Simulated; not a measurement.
# BSiH3 (triplet): correlated methods under varied settings at distance B1–H4 along a hydrogen transfer = 1.194 Å

What do other methods and options give for BSiH3 (triplet) at this geometry, and how long do they take?

Method: the settings change from run to run; program: unnamed code, Gaussian basis.

12 further runs of the same task are left out: 4 for a known fault of the program, 6 that didn't finish, 2 set aside as unsound or not needed.

## 1. The geometry

The geometry derives from fragments relaxed apart (PBE0/def2-TZVP) and kept rigid, so it is no stationary point. A hydrogen atom is moved between rigid fragments.

5 atoms, charge 0, spin multiplicity 3.

Atoms are counted from 1 here; the program's logs count them from 0.

Bond lengths: B1–H2 1.193 Å, B1–H3 1.193 Å, B1–H4 1.193 Å. Angles: H2–B1–H3 120.0°, H2–B1–H4 120.0°, H3–B1–H4 120.0°.

## 2. CASSCF(2,3)/6-31G*

Input file in.yaml:

```yaml
crystal:
  periodic: [false, false, false]
  atoms:
    - {symbol: B, position_ang: [-1.986471, 0.000000, 0.000000]}
    - {symbol: H, position_ang: [-2.583204, 1.033571, 0.000000]}
    - {symbol: H, position_ang: [-2.583204, -1.033571, 0.000000]}
    - {symbol: H, position_ang: [-0.793006, 0.000000, 0.000000]}
    - {symbol: Si, position_ang: [0.978529, 0.000000, 0.000000]}
basis:
  gaussian: {orbitals: "6-31G*"}
magnetization: {spin_polarized: false, initial_magnetization: 2}
correlation: {active_space: {window: {electrons: 2, orbitals: 3}, states: [{multiplicity: 3, weights: [0.5, 1, 1]}], root: 2}}
```

Started as:

```console
$ dft run in.yaml --threads 1 --pin off --events-out ev --progress --plain --max-ram 2393MiB
```

Log:

```text
Functional definition: HF
  name "HF"
  cite "Fock, Z. Phys. 61, 126 (1930) doi:10.1007/BF01340294"
  parent pbe
  exchange = exact_x
  correlation = 0
685 factors; integrals over basis functions are off by at most 2.2e-7 eV
mean field evaluation 1: about -8575.8255 eV, gradient 1.1e1 eV
mean field evaluation 2: about -8575.8474 eV, gradient 1.1e1 eV
mean field evaluation 4: about -8577.2264 eV, gradient 1.3e0 eV
mean field evaluation 8: about -8577.2506 eV, gradient 1.1e-1 eV
mean field evaluation 16: about -8577.2454 eV, gradient 3.5e-1 eV
mean field evaluation 32: about -8575.7348 eV, gradient 1.1e-6 eV
mean field -8577.25076083 eV, -315.2081515910 hartree, gradient 4.2e-6 eV, S^2 2.000000; 7 other end points of the search recorded, 0 dependent functions left out
reference -8577.25076083 eV, -315.2081515910 hartree; 12, 10 occupied and 28, 30 virtual orbitals, 685 factors
state -8577.21732084 eV, -315.2069226943 hartree
state -8575.80989246 eV, -315.1552006551 hartree
state -8575.73184204 eV, -315.1523323553 hartree
Total energy: -8575.73184204 eV, -315.1523323553 hartree
```

It took 0.45 s on 1 thread of AMD EPYC 9R45, shared host.

From the report: 9 determinants; active occupations (of the averaged states) 0.80, 0.60, 0.60.

## 3. MRCISD+Q(4,3)/6-31G

Changes to in.yaml since step 2:

```diff
@@ -9,4 +9,4 @@
 basis:
-  gaussian: {orbitals: "6-31G*"}
+  gaussian: {orbitals: 6-31G}
 magnetization: {spin_polarized: false, initial_magnetization: 2}
-correlation: {active_space: {window: {electrons: 2, orbitals: 3}, states: [{multiplicity: 3, weights: [0.5, 1, 1]}], root: 2}}
+correlation: {method: fic_mrcisd_q, electrons: outside_noble_gas, active_space: {window: {electrons: 4, orbitals: 3}, states: [{multiplicity: 3, weights: [1, 1, 0.5]}]}}
```

The command is unchanged.

Log:

```text
Functional definition: HF
  name "HF"
  cite "Fock, Z. Phys. 61, 126 (1930) doi:10.1007/BF01340294"
  parent pbe
  exchange = exact_x
  correlation = 0
605 factors; integrals over basis functions are off by at most 1.2e-7 eV
mean field evaluation 1: about -8575.4713 eV, gradient 1.1e1 eV
mean field evaluation 2: about -8575.4668 eV, gradient 1.1e1 eV
mean field evaluation 4: about -8576.7937 eV, gradient 1.3e0 eV
mean field evaluation 8: about -8576.8193 eV, gradient 4.8e-4 eV
mean field evaluation 16: about -8576.6979 eV, gradient 1.3e0 eV
mean field evaluation 32: about -8575.3161 eV, gradient 1.1e-1 eV
mean field -8576.81933443 eV, -315.1922969635 hartree, gradient 2.8e-6 eV, S^2 2.000000; 7 other end points of the search recorded, 0 dependent functions left out
reference -8576.81933443 eV, -315.1922969635 hartree; 12, 10 occupied and 16, 18 virtual orbitals, 605 factors
state -8576.79030256 eV, -315.1912300619 hartree
state -8571.14487732 eV, -314.9837645110 hartree
state -8570.88948962 eV, -314.9743791859 hartree
contracted CI cycle   1: correlation 0.00000000 eV, 0.0000000000 hartree, residual 1.14e1 eV
contracted CI cycle   2: correlation -2.59162980 eV, -0.0952406385 hartree, residual 1.78e0 eV
contracted CI cycle   3: correlation -2.68405421 eV, -0.0986371727 hartree, residual 5.83e-1 eV
contracted CI cycle   4: correlation -2.69395198 eV, -0.0990009093 hartree, residual 1.96e-1 eV
contracted CI cycle   5: correlation -2.69543248 eV, -0.0990553168 hartree, residual 8.06e-2 eV
contracted CI cycle   6: correlation -2.69564045 eV, -0.0990629592 hartree, residual 3.32e-2 eV
contracted CI cycle   7: correlation -2.69567987 eV, -0.0990644081 hartree, residual 1.60e-2 eV
contracted CI cycle   8: correlation -2.69568728 eV, -0.0990646804 hartree, residual 5.46e-3 eV
contracted CI cycle   9: correlation -2.69568812 eV, -0.0990647113 hartree, residual 1.54e-3 eV
contracted CI cycle  10: correlation -2.69568818 eV, -0.0990647135 hartree, residual 4.21e-4 eV
state -8576.79030256 eV, -315.1912300619 hartree; corrected -8579.67822674 eV, -315.2973593178 hartree
contracted CI cycle   1: correlation 0.00000000 eV, 0.0000000000 hartree, residual 1.12e1 eV
contracted CI cycle   2: correlation -2.71119209 eV, -0.0996344714 hartree, residual 1.94e0 eV
contracted CI cycle   3: correlation -2.92194420 eV, -0.1073794688 hartree, residual 1.40e0 eV
contracted CI cycle   4: correlation -3.11236209 eV, -0.1143771973 hartree, residual 1.70e0 eV
contracted CI cycle   5: correlation -2.61952840 eV, -0.0962658932 hartree, residual 2.76e0 eV
contracted CI cycle   6: correlation -2.94085934 eV, -0.1080745875 hartree, residual 1.13e0 eV
contracted CI cycle   7: correlation -2.98569334 eV, -0.1097222064 hartree, residual 4.24e-1 eV
contracted CI cycle   8: correlation -2.99659388 eV, -0.1101227938 hartree, residual 3.86e-1 eV
contracted CI cycle   9: correlation -2.92543112 eV, -0.1075076106 hartree, residual 2.36e0 eV
contracted CI cycle  10: correlation -2.98380385 eV, -0.1096527691 hartree, residual 2.88e-1 eV
contracted CI cycle  11: correlation -2.98689622 eV, -0.1097664114 hartree, residual 1.33e-1 eV
contracted CI cycle  12: correlation -2.98790188 eV, -0.1098033687 hartree, residual 8.78e-2 eV
contracted CI cycle  13: correlation -2.98985105 eV, -0.1098749995 hartree, residual 3.26e-1 eV
contracted CI cycle  14: correlation -2.98709469 eV, -0.1097737052 hartree, residual 1.06e-1 eV
contracted CI cycle  15: correlation -2.98743831 eV, -0.1097863328 hartree, residual 4.00e-2 eV
contracted CI cycle  16: correlation -2.98751747 eV, -0.1097892419 hartree, residual 2.31e-2 eV
contracted CI cycle  17: correlation -2.98755851 eV, -0.1097907500 hartree, residual 2.29e-2 eV
contracted CI cycle  18: correlation -2.98738636 eV, -0.1097844240 hartree, residual 1.04e-1 eV
contracted CI cycle  19: correlation -2.98751347 eV, -0.1097890951 hartree, residual 1.40e-2 eV
contracted CI cycle  20: correlation -2.98752120 eV, -0.1097893792 hartree, residual 5.71e-3 eV
contracted CI cycle  21: correlation -2.98752277 eV, -0.1097894368 hartree, residual 3.61e-3 eV
contracted CI cycle  22: correlation -2.98752637 eV, -0.1097895692 hartree, residual 1.44e-2 eV
contracted CI cycle  23: correlation -2.98752143 eV, -0.1097893874 hartree, residual 4.23e-3 eV
contracted CI cycle  24: correlation -2.98752197 eV, -0.1097894075 hartree, residual 1.48e-3 eV
contracted CI cycle  25: correlation -2.98752206 eV, -0.1097894106 hartree, residual 6.86e-4 eV
contracted CI cycle  26: correlation -2.98752211 eV, -0.1097894124 hartree, residual 1.04e-3 eV
contracted CI cycle  27: correlation -2.98752201 eV, -0.1097894088 hartree, residual 1.18e-3 eV
contracted CI cycle  28: correlation -2.98752204 eV, -0.1097894100 hartree, residual 3.36e-4 eV
contracted CI cycle  29: correlation -2.98752204 eV, -0.1097894101 hartree, residual 1.55e-4 eV
contracted CI cycle  30: correlation -2.98752205 eV, -0.1097894102 hartree, residual 1.35e-4 eV
contracted CI cycle  31: correlation -2.98752204 eV, -0.1097894099 hartree, residual 8.21e-4 eV
contracted CI cycle  32: correlation -2.98752204 eV, -0.1097894101 hartree, residual 9.90e-5 eV
contracted CI cycle  33: correlation -2.98752204 eV, -0.1097894101 hartree, residual 4.46e-5 eV
contracted CI cycle  34: correlation -2.98752204 eV, -0.1097894101 hartree, residual 2.99e-5 eV
state -8571.14487732 eV, -314.9837645110 hartree; corrected -8574.87008281 eV, -315.1206632875 hartree
contracted CI cycle   1: correlation 0.00000000 eV, 0.0000000000 hartree, residual 1.11e1 eV
contracted CI cycle   2: correlation -2.60695355 eV, -0.0958037760 hartree, residual 1.82e0 eV
contracted CI cycle   3: correlation -2.74581103 eV, -0.1009066942 hartree, residual 9.36e-1 eV
contracted CI cycle   4: correlation -2.30346899 eV, -0.0846509239 hartree, residual 5.40e0 eV
contracted CI cycle   5: correlation -2.68753836 eV, -0.0987652129 hartree, residual 6.70e-1 eV
contracted CI cycle   6: correlation -2.71023201 eV, -0.0995991892 hartree, residual 4.16e-1 eV
contracted CI cycle   7: correlation -2.71921464 eV, -0.0999292950 hartree, residual 2.46e-1 eV
contracted CI cycle   8: correlation -2.72499591 eV, -0.1001417526 hartree, residual 3.61e-1 eV
contracted CI cycle   9: correlation -2.71676132 eV, -0.0998391369 hartree, residual 3.09e-1 eV
contracted CI cycle  10: correlation -2.71926004 eV, -0.0999309634 hartree, residual 9.86e-2 eV
contracted CI cycle  11: correlation -2.71957984 eV, -0.0999427158 hartree, residual 4.45e-2 eV
contracted CI cycle  12: correlation -2.71969183 eV, -0.0999468314 hartree, residual 3.21e-2 eV
contracted CI cycle  13: correlation -2.72279901 eV, -0.1000610181 hartree, residual 1.37e0 eV
contracted CI cycle  14: correlation -2.71964181 eV, -0.0999449931 hartree, residual 2.72e-2 eV
contracted CI cycle  15: correlation -2.71967098 eV, -0.0999460650 hartree, residual 1.22e-2 eV
contracted CI cycle  16: correlation -2.71967637 eV, -0.0999462630 hartree, residual 5.40e-3 eV
contracted CI cycle  17: correlation -2.71967818 eV, -0.0999463295 hartree, residual 5.12e-3 eV
contracted CI cycle  18: correlation -2.71967546 eV, -0.0999462298 hartree, residual 6.50e-3 eV
contracted CI cycle  19: correlation -2.71967651 eV, -0.0999462681 hartree, residual 1.65e-3 eV
contracted CI cycle  20: correlation -2.71967661 eV, -0.0999462718 hartree, residual 6.67e-4 eV
contracted CI cycle  21: correlation -2.71967663 eV, -0.0999462728 hartree, residual 5.66e-4 eV
contracted CI cycle  22: correlation -2.71967654 eV, -0.0999462694 hartree, residual 2.47e-3 eV
contracted CI cycle  23: correlation -2.71967661 eV, -0.0999462721 hartree, residual 3.80e-4 eV
contracted CI cycle  24: correlation -2.71967662 eV, -0.0999462723 hartree, residual 1.54e-4 eV
contracted CI cycle  25: correlation -2.71967662 eV, -0.0999462724 hartree, residual 8.60e-5 eV
state -8570.88948962 eV, -314.9743791859 hartree; corrected -8573.88558514 eV, -315.0844836655 hartree
Total energy: -8576.59644085 eV, -315.1841057752 hartree
```

Wall time 0.6 s (1 thread of AMD EPYC 9R45, shared host).

From the report: 2 determinants; active occupations (of the averaged states) 1.40, 1.40, 1.20.

## 4. HF/cc-pVDZ

Input file in.yaml:

```yaml
crystal:
  periodic: [false, false, false]
  atoms:
    - {symbol: B, position_ang: [-1.986471, 0.000000, 0.000000]}
    - {symbol: H, position_ang: [-2.583204, 1.033571, 0.000000]}
    - {symbol: H, position_ang: [-2.583204, -1.033571, 0.000000]}
    - {symbol: H, position_ang: [-0.793006, 0.000000, 0.000000]}
    - {symbol: Si, position_ang: [0.978529, 0.000000, 0.000000]}
basis:
  gaussian: {orbitals: cc-pVDZ, point_charges: [{charge: -1.00, position_ang: [4.882, 0.124, -0.532]}]}
magnetization: {spin_polarized: true, initial_magnetization: 2}
hamiltonian: {xc: hf}
output: {orbitals: {seedname: orbitals}}
```

The command is unchanged.

Log:

```text
Functional definition: HF
  name "HF"
  cite "Fock, Z. Phys. 61, 126 (1930) doi:10.1007/BF01340294"
  parent pbe
  exchange = exact_x
  correlation = 0
446 factors; integrals over basis functions are off by at most 1.2e-3 eV
mean field evaluation 1: about -8575.0182 eV, gradient 1.3e1 eV
mean field evaluation 2: about -8575.0512 eV, gradient 1.3e1 eV
mean field evaluation 4: about -8577.2897 eV, gradient 2.2e0 eV
mean field evaluation 8: about -8577.9530 eV, gradient 5.6e-1 eV
mean field evaluation 16: about -8577.9642 eV, gradient 3.8e-5 eV
mean field evaluation 32: about -8573.4715 eV, gradient 8.2e0 eV
mean field -8577.96418362 eV, -315.2343693951 hartree, gradient 3.8e-5 eV, S^2 2.020330; 0 other end points of the search recorded, 0 dependent functions left out
reference -8577.96418362 eV, -315.2343693951 hartree; 12, 10 occupied and 35, 37 virtual orbitals, 446 factors
Total energy: -8577.96418362 eV, -315.2343693951 hartree
```

It took 0.24 s on 1 thread of AMD EPYC 9R45, shared host.

From the report: ⟨S²⟩ of the determinant 2.020 (pure triplet: 2.00).

## 5. MP2 on ROHF/cc-pVDZ

Changes to in.yaml since step 4:

```diff
@@ -9,5 +9,5 @@
 basis:
-  gaussian: {orbitals: cc-pVDZ, point_charges: [{charge: -1.00, position_ang: [4.882, 0.124, -0.532]}]}
-magnetization: {spin_polarized: true, initial_magnetization: 2}
-hamiltonian: {xc: hf}
-output: {orbitals: {seedname: orbitals}}
+  gaussian: {orbitals: cc-pVDZ}
+magnetization: {spin_polarized: false, initial_magnetization: 2}
+correlation: {method: mp2, electrons: outside_noble_gas}
+output: {forces: true}
```

Same command.

Log, cut to the lines that bear on the results:

```text
Functional definition: HF
  name "HF"
  cite "Fock, Z. Phys. 61, 126 (1930) doi:10.1007/BF01340294"
  parent pbe
[...]
446 factors; integrals over basis functions are off by at most 1.2e-3 eV
[...]
mean field -8577.74725186 eV, -315.2263973000 hartree, gradient 1.5e-6 eV, S^2 2.000000; 10 other end points of the search recorded, 0 dependent functions left out
[...]
6 core orbitals not correlated: weight in the atoms' cores, before any rotation towards them, 1.000 or more for the frozen orbitals, at most 0.000 for the correlated occupied ones
reference -8577.74725186 eV, -315.2263973000 hartree; 6, 4 occupied and 35, 37 virtual orbitals, 446 factors
second order -4.03405909 eV of doubles, -0.06552384 eV of singles
[...]
Total energy: -8581.84683479 eV, -315.3770541937 hartree
Atom 0 at    -1.986471     0.000000     0.000000 Å, force    -0.889470     0.000000    -0.000000 eV/Å
Atom 1 at    -2.583204     1.033571     0.000000 Å, force     0.152182     0.263553     0.000000 eV/Å
Atom 2 at    -2.583204    -1.033571     0.000000 Å, force     0.152182    -0.263553     0.000000 eV/Å
Atom 3 at    -0.793006     0.000000     0.000000 Å, force     0.024666    -0.000000    -0.000000 eV/Å
Atom 4 at     0.978529     0.000000     0.000000 Å, force     0.560440    -0.000000     0.000000 eV/Å
Dipole moment:    -0.360981     0.000000    -0.000000 e Å
```

Wall time 0.63 s (1 thread of AMD EPYC 9R45, shared host).

## 6. CASSCF(2,3)/cc-pVDZ

Changes to in.yaml since step 5:

```diff
@@ -9,5 +9,5 @@
 basis:
-  gaussian: {orbitals: cc-pVDZ}
+  gaussian: {orbitals: cc-pVDZ, fitting: {mean_field: def2-universal-jkfit}}
 magnetization: {spin_polarized: false, initial_magnetization: 2}
-correlation: {method: mp2, electrons: outside_noble_gas}
+correlation: {active_space: {window: {electrons: 2, orbitals: 3}}}
 output: {forces: true}
```

The command is unchanged.

Log, cut to the lines that bear on the results:

```text
Functional definition: HF
  name "HF"
  cite "Fock, Z. Phys. 61, 126 (1930) doi:10.1007/BF01340294"
  parent pbe
[...]
257 factors; integrals over basis functions are off by at most 2.5e-1 eV
[...]
mean field -8577.74739590 eV, -315.2264025935 hartree, gradient 1.2e-6 eV, S^2 2.000000; 10 other end points of the search recorded, 0 dependent functions left out
reference -8577.74739590 eV, -315.2264025935 hartree; 12, 10 occupied and 35, 37 virtual orbitals, 257 factors
state -8577.74739590 eV, -315.2264025935 hartree
[...]
Total energy: -8577.74739590 eV, -315.2264025935 hartree
Atom 0 at    -1.986471     0.000000     0.000000 Å, force    -0.927789    -0.000000    -0.000000 eV/Å
Atom 1 at    -2.583204     1.033571     0.000000 Å, force     0.241805     0.094393    -0.000000 eV/Å
Atom 2 at    -2.583204    -1.033571     0.000000 Å, force     0.241805    -0.094393     0.000000 eV/Å
Atom 3 at    -0.793006     0.000000     0.000000 Å, force    -0.607349    -0.000000    -0.000000 eV/Å
Atom 4 at     0.978529     0.000000     0.000000 Å, force     1.051528     0.000000     0.000000 eV/Å
Dipole moment:    -0.403817     0.000000    -0.000000 e Å
```

It took 0.39 s on 1 thread of AMD EPYC 9R45, shared host.

From the report: 9 determinants; active occupations 1.00, 1.00, 0.00. With so small a space the active step adds no correlation: the energy is the mean field's.

## 7. CASSCF(8,5)/cc-pVDZ

Changes to in.yaml since step 6:

```diff
@@ -9,5 +9,5 @@
 basis:
-  gaussian: {orbitals: cc-pVDZ, fitting: {mean_field: def2-universal-jkfit}}
+  gaussian: {orbitals: cc-pVDZ}
 magnetization: {spin_polarized: false, initial_magnetization: 2}
-correlation: {active_space: {window: {electrons: 2, orbitals: 3}}}
+correlation: {active_space: {window: {electrons: 8, orbitals: 5}, states: [{multiplicity: 3, weights: [1, 1, 1, 1]}], root: 2}}
 output: {forces: true}
```

Launched as before.

Log, cut to the lines that bear on the results:

```text
Functional definition: HF
  name "HF"
  cite "Fock, Z. Phys. 61, 126 (1930) doi:10.1007/BF01340294"
  parent pbe
[...]
871 factors; integrals over basis functions are off by at most 2.5e-7 eV
[...]
mean field -8577.74726333 eV, -315.2263977213 hartree, gradient 1.5e-6 eV, S^2 2.000000; 10 other end points of the search recorded, 0 dependent functions left out
reference -8577.74726333 eV, -315.2263977213 hartree; 12, 10 occupied and 35, 37 virtual orbitals, 871 factors
state -8577.34444340 eV, -315.2115943621 hartree
state -8571.62883413 eV, -315.0015495957 hartree
state -8571.35531599 eV, -314.9914979894 hartree
state -8567.97222119 eV, -314.8671715484 hartree
[...]
Total energy: -8571.35531599 eV, -314.9914979894 hartree
Atom 0 at    -1.986471     0.000000     0.000000 Å, force    -1.460175    -0.000000    -0.000000 eV/Å
Atom 1 at    -2.583204     1.033571     0.000000 Å, force     0.362842     0.104609    -0.000000 eV/Å
Atom 2 at    -2.583204    -1.033571     0.000000 Å, force     0.362842    -0.104609     0.000000 eV/Å
Atom 3 at    -0.793006     0.000000     0.000000 Å, force     1.588210     0.000000     0.000000 eV/Å
Atom 4 at     0.978529     0.000000     0.000000 Å, force    -0.853719    -0.000000    -0.000000 eV/Å
Dipole moment:    -0.869239     0.000000    -0.000000 e Å
```

It took 1.4 s on 1 thread of AMD EPYC 9R45, shared host.

From the report: 25 determinants; active occupations (of the averaged states) 2.00, 1.75, 1.50, 1.50, 1.25.

## 8. BCCD/cc-pVDZ

Changes to in.yaml since step 7:

```diff
@@ -11,3 +11,3 @@
 magnetization: {spin_polarized: false, initial_magnetization: 2}
-correlation: {active_space: {window: {electrons: 8, orbitals: 5}, states: [{multiplicity: 3, weights: [1, 1, 1, 1]}], root: 2}}
-output: {forces: true}
+hamiltonian: {xc: {name: PBE0}}
+correlation: {method: bccd, electrons: outside_noble_gas}
```

The command is unchanged.

Log, cut to the lines that bear on the results:

```text
Functional definition: PBE0
  name "PBE0"
  cite "Adamo & Barone, J. Chem. Phys. 110, 6158 (1999) doi:10.1063/1.478522"
  cite "Perdew, Burke & Ernzerhof, Phys. Rev. Lett. 77, 3865 (1996) doi:10.1103/PhysRevLett.77.3865"
  parent pbe
[...]
446 factors; integrals over basis functions are off by at most 1.2e-3 eV
[...]
mean field -8593.65683185 eV, -315.8110635807 hartree, gradient 7.0e-7 eV, S^2 2.000000; 6 other end points of the search recorded, 0 dependent functions left out
[...]
6 core orbitals not correlated: weight in the atoms' cores, before any rotation towards them, 1.000 or more for the frozen orbitals, at most 0.000 for the correlated occupied ones
reference -8577.37555086 eV, -315.2127375401 hartree; 6, 4 occupied and 35, 37 virtual orbitals, 446 factors
second order -4.31714035 eV of doubles, -0.25745052 eV of singles
cycle   1  -5.27885540 eV  change   -7.0e-1 eV  update   7.1e-2
[...]
cycle  11  -5.55342903 eV  change    2.6e-6 eV  update   1.1e-5
Total energy: -8582.92897989 eV, -315.4168222928 hartree
```

Run time: 2 s. Hardware: 1 thread of AMD EPYC 9R45, shared host.

From the report: correlation -5.5534 eV; largest double amplitude 0.07.

## 9. The runs in one table

Where basis and cores are those of an earlier UCCSDT(Q)/cc-pVDZ run (-8583.1313 eV), and the state is the same kind, the miss against it is given.

```csv
level,correlated,functions,energy (eV),from UCCSDT(Q) (meV),time
"CASSCF(2,3)/6-31G* (excited root 2 of an average)",,40,-8575.7318,,0.45 s
"MRCISD+Q(4,3)/6-31G (mean of several states)",outside noble gas,28,-8576.5964,,0.6 s
HF/cc-pVDZ (beside a point charge),,47,-8577.9642,,0.24 s
MP2 on ROHF/cc-pVDZ,outside noble gas,47,-8581.8468,1284.5,0.63 s
"CASSCF(2,3)/cc-pVDZ",,47,-8577.7474,5383.9,0.39 s
"CASSCF(8,5)/cc-pVDZ (excited root 2 of an average)",,47,-8571.3553,,1.4 s
BCCD/cc-pVDZ (on PBE0 orbitals),outside noble gas,47,-8582.9290,202.4,2 s
```

## 10. Outcome

| quantity | value |
| --- | --- |
| runs | 7 |
| quickest | HF/cc-pVDZ (beside a point charge), 0.24 s |
| slowest | BCCD/cc-pVDZ (on PBE0 orbitals), 2 s |

What this shows: Total energies in different bases, with other cores or another treatment of relativity can't be set against each other. BCCD/cc-pVDZ (on PBE0 orbitals) took 8 times as long as HF/cc-pVDZ (beside a point charge); the jobs differ in more than the method. Among the correlated runs with a miss given, it spans +202 to +1284 meV. Hartree-Fock, CASSCF and CASCI lack dynamic correlation by design. Cores frozen from Kohn-Sham orbitals shift the total energy.
